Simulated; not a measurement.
**BO+ (triplet): one geometry, many settings**

What do other methods and options give for BO+ (triplet) at this geometry, and how long do they take?

Method: the settings change from run to run; program: unnamed code, Gaussian basis.

13 further runs of the same task are left out: 4 that didn't finish, 9 set aside as unsound or not needed. Runs told in other sessions of the task aren't counted.

### Step 1. The system

The geometry is a PBE0/def2-TZVP stationary point (not a proven minimum) of the parent state, kept for this charge and spin.

2 atoms, charge 1, spin multiplicity 3.

Atoms are counted from 1 here; the program's logs count them from 0.

Bond lengths: B1–O2 1.201 Å.

### Step 2. BCCD(T) on UHF/def2-SVP

in.yaml

```yaml
crystal:
  periodic: [false, false, false]
  atoms:
    - {symbol: B, position_ang: [0.000000, 0.000000, 0.000000]}
    - {symbol: O, position_ang: [0.000000, 0.000000, 1.200581]}
basis:
  gaussian: {orbitals: def2-SVP}
total_charge: 1
magnetization: {spin_polarized: true, initial_magnetization: 2}
correlation: {method: bccd_t, electrons: valence}
scf: {lower_state_search: off}
output: {forces: true}
```

The run is started by

```console
dft run in.yaml --threads 1 --pin off --events-out ev --progress --plain --max-ram 2393MiB
```

The log of the run, shortened:

```text
Functional definition: HF
  name "HF"
  cite "Fock, Z. Phys. 61, 126 (1930) doi:10.1007/BF01340294"
  parent pbe
[...]
272 factors; integrals over basis functions are off by at most 1.1e-3 eV
[...]
mean field -2694.03869684 eV, -99.0040960238 hartree, gradient 3.5e-6 eV, S^2 2.003162; 0 other end points of the search recorded, 0 dependent functions left out
2 core orbitals not correlated: weight in the atoms' cores, before any rotation towards them, 1.000 or more for the frozen orbitals, at most 0.000 for the correlated occupied ones
reference -2694.03869684 eV, -99.0040960238 hartree; 5, 3 occupied and 21, 23 virtual orbitals, 272 factors
second order -4.50405808 eV of doubles, -0.00000000 eV of singles
cycle   1  -4.76635672 eV  change   -2.6e-1 eV  update   5.8e-2
[...]
cycle  14  -4.93456121 eV  change    4.1e-8 eV  update   3.3e-7
perturbative correction -0.13766217 eV, -0.0050589916 hartree
[...]
Total energy: -2699.11092022 eV, -99.1904967950 hartree
Atom 0 at     0.000000     0.000000     0.000000 Å, force     0.000000    -0.000000    -8.549069 eV/Å
Atom 1 at     0.000000     0.000000     1.200581 Å, force    -0.000000    -0.000000     8.549069 eV/Å
Dipole moment:    -0.000000     0.000000    -0.576963 e Å
Checks for a lower state left out: starts, cluster_reference, orbital_swaps, neighbouring_geometries, increment
```

Wall time 1.1 s (1 thread of Arm Neoverse V1, shared host).

From the report: ⟨S²⟩ of the determinant 2.003 (pure triplet: 2.00); correlation -5.0722 eV; largest double amplitude 0.06.

### Step 3. CASSCF(4,5)/6-31G

in.yaml

```yaml
crystal:
  periodic: [false, false, false]
  atoms:
    - {symbol: B, position_ang: [0.000000, 0.000000, 0.000000]}
    - {symbol: O, position_ang: [0.000000, 0.000000, 1.200581]}
basis:
  gaussian: {orbitals: 6-31G}
total_charge: 1
magnetization: {spin_polarized: false, initial_magnetization: 2}
correlation: {active_space: {window: {electrons: 4, orbitals: 5}}}
scf: {lower_state_search: off}
output: {forces: true}
```

Launched as before.

The log of the run, shortened:

```text
Functional definition: HF
  name "HF"
  cite "Fock, Z. Phys. 61, 126 (1930) doi:10.1007/BF01340294"
  parent pbe
[...]
201 factors; integrals over basis functions are off by at most 1.1e-4 eV
[...]
mean field -2694.69932888 eV, -99.0283738035 hartree, gradient 1.0e-6 eV, S^2 2.000000; 0 other end points of the search recorded, 0 dependent functions left out
reference -2694.69932888 eV, -99.0283738035 hartree; 7, 5 occupied and 11, 13 virtual orbitals, 201 factors
state -2695.61317223 eV, -99.0619569273 hartree
[...]
Total energy: -2695.61317223 eV, -99.0619569273 hartree
Atom 0 at     0.000000     0.000000     0.000000 Å, force    -0.000000     0.000000    -9.159638 eV/Å
Atom 1 at     0.000000     0.000000     1.200581 Å, force    -0.000000    -0.000000     9.159638 eV/Å
Dipole moment:    -0.000000     0.000000    -0.651778 e Å
Checks for a lower state left out: stability, starts, cluster_reference, orbital_swaps, neighbouring_geometries, increment
```

Run time: 0.12 s. Hardware: 1 thread of Arm Neoverse V1, shared host.

From the report: 100 determinants; active occupations 1.97, 1.00, 0.99, 0.03, 0.01.

### Step 4. MP2 on ROHF/6-31G

Edit in.yaml of step 3 so:

```diff
@@ -9,4 +9,2 @@
 magnetization: {spin_polarized: false, initial_magnetization: 2}
-correlation: {active_space: {window: {electrons: 4, orbitals: 5}}}
-scf: {lower_state_search: off}
-output: {forces: true}
+correlation: {method: mp2, electrons: all}
```

The command is unchanged.

The log of the run:

```text
Functional definition: HF
  name "HF"
  cite "Fock, Z. Phys. 61, 126 (1930) doi:10.1007/BF01340294"
  parent pbe
  exchange = exact_x
  correlation = 0
201 factors; integrals over basis functions are off by at most 1.1e-4 eV
mean field evaluation 1: about -2690.7907 eV, gradient 3.8e1 eV
mean field evaluation 2: about -2690.8048 eV, gradient 3.8e1 eV
mean field evaluation 4: about -2694.6410 eV, gradient 2.7e0 eV
mean field evaluation 8: about -2694.6993 eV, gradient 8.8e-4 eV
mean field evaluation 16: about -2694.6993 eV, gradient 1.1e-1 eV
mean field evaluation 32: about -2694.5230 eV, gradient 5.4e0 eV
mean field -2694.69932888 eV, -99.0283738035 hartree, gradient 1.0e-6 eV, S^2 2.000000; 4 other end points of the search recorded, 0 dependent functions left out
reference -2694.69932888 eV, -99.0283738035 hartree; 7, 5 occupied and 11, 13 virtual orbitals, 201 factors
second order -2.98991267 eV of doubles, -0.01716577 eV of singles
Total energy: -2697.70640732 eV, -99.1388818981 hartree
```

Wall time 0.15 s (1 thread of Arm Neoverse V1, shared host).

### Step 5. CASSCF(4,6)/def2-SVPD

in.yaml

```yaml
crystal:
  periodic: [false, false, false]
  atoms:
    - {symbol: B, position_ang: [0.000000, 0.000000, 0.000000]}
    - {symbol: O, position_ang: [0.000000, 0.000000, 1.200581]}
basis:
  gaussian: {orbitals: def2-SVPD}
total_charge: 1
magnetization: {spin_polarized: false, initial_magnetization: 2}
correlation: {active_space: {window: {electrons: 4, orbitals: 6}, states: [{multiplicity: 3, weights: [0.5, 1, 1, 1]}]}}
```

The command is unchanged.

The log of the run, shortened:

```text
Functional definition: HF
  name "HF"
  cite "Fock, Z. Phys. 61, 126 (1930) doi:10.1007/BF01340294"
  parent pbe
[...]
670 factors; integrals over basis functions are off by at most 2.1e-7 eV
[...]
mean field -2694.01644765 eV, -99.0032783813 hartree, gradient 2.5e-6 eV, S^2 2.000000; 2 other end points of the search recorded, 0 dependent functions left out
reference -2694.01644765 eV, -99.0032783813 hartree; 7, 5 occupied and 36, 38 virtual orbitals, 670 factors
state -2694.73126604 eV, -99.0295474726 hartree
state -2694.68146215 eV, -99.0277172132 hartree
state -2688.70043325 eV, -98.8079184554 hartree
state -2688.25070162 eV, -98.7913911228 hartree
[...]
Total energy: -2691.14235144 eV, -98.8976572936 hartree
```

Wall time 3.3 s (1 thread of Arm Neoverse V1, shared host).

From the report: 225 determinants; active occupations (of the averaged states) 1.53, 1.20, 0.83, 0.39, 0.04, 0.01.

### Step 6. CCSDT(Q) on UHF/6-31G

in.yaml

```yaml
crystal:
  periodic: [false, false, false]
  atoms:
    - {symbol: B, position_ang: [0.000000, 0.000000, 0.000000]}
    - {symbol: O, position_ang: [0.000000, 0.000000, 1.200581]}
basis:
  gaussian: {orbitals: 6-31G}
total_charge: 1
magnetization: {spin_polarized: true, initial_magnetization: 2}
correlation: {method: ccsdt_q, electrons: outside_noble_gas}
accuracy: high
output: {forces: true}
```

Launched as before.

The log of the run, shortened:

```text
Functional definition: HF
  name "HF"
  cite "Fock, Z. Phys. 61, 126 (1930) doi:10.1007/BF01340294"
  parent pbe
[...]
358 factors; integrals over basis functions are off by at most 2.5e-9 eV
[...]
mean field -2694.72687064 eV, -99.0293859444 hartree, gradient 8.5e-9 eV, S^2 2.002264; 5 other end points of the search recorded, 0 dependent functions left out
determinant -2694.72687064 eV, -99.0293859444 hartree, with singles and doubles -2697.95095643 eV, -99.1478689120 hartree
determinant -2692.93682197 eV, -98.9636028693 hartree, with singles and doubles -2696.41394642 eV, -99.0913848359 hartree
2 core orbitals not correlated: weight in the atoms' cores, before any rotation towards them, 1.000 or more for the frozen orbitals, at most 0.000 for the correlated occupied ones
reference -2694.72687064 eV, -99.0293859444 hartree; 5, 3 occupied and 11, 13 virtual orbitals, 358 factors
second order -2.92873333 eV of doubles, -0.00000000 eV of singles
cycle   1  -3.01284663 eV  change   -8.4e-2 eV  update   7.4e-2
[...]
cycle  30  -3.33547717 eV  change   3.8e-10 eV  update  1.3e-10
perturbative correction -0.00431065 eV, -0.0001584134 hartree
[...]
Total energy: -2698.06665846 eV, -99.1521208831 hartree
Atom 0 at     0.000000     0.000000     0.000000 Å, force     0.000000     0.000000   -11.115314 eV/Å
Atom 1 at     0.000000     0.000000     1.200581 Å, force    -0.000000    -0.000000    11.115314 eV/Å
Dipole moment:     0.000000     0.000000    -0.608995 e Å
```

Wall time 9 s (1 thread of Arm Neoverse V1, shared host).

From the report: ⟨S²⟩ of the determinant 2.002 (pure triplet: 2.00); correlation -3.3398 eV; T1 0.021; largest double amplitude 0.07.

### Step 7. All runs side by side


| level | correlated | functions | energy (eV) | from FCI (meV) | time |
| --- | --- | --- | --- | --- | --- |
| BCCD(T) on UHF/def2-SVP | valence | 28 | -2699.1109 |  | 1.1 s |
| CASSCF(4,5)/6-31G |  | 18 | -2695.6132 | 2451.5 | 0.12 s |
| MP2 on ROHF/6-31G | all | 18 | -2697.7064 |  | 0.15 s |
| CASSCF(4,6)/def2-SVPD (mean of several states) |  | 43 | -2691.1424 |  | 3.3 s |
| CCSDT(Q) on UHF/6-31G | outside noble gas | 18 | -2698.0667 | -2.0 | 9 s |

### Step 8. What came out

```
quantity                       value
    runs                           5
quickest   CASSCF(4,5)/6-31G, 0.12 s
 slowest  CCSDT(Q) on UHF/6-31G, 9 s
```

What this shows: Total energies in different bases, with other cores or another treatment of relativity can't be set against each other. CCSDT(Q) on UHF/6-31G took 75 times as long as CASSCF(4,5)/6-31G; the jobs differ in more than the method. Hartree-Fock, CASSCF and CASCI lack dynamic correlation by design.
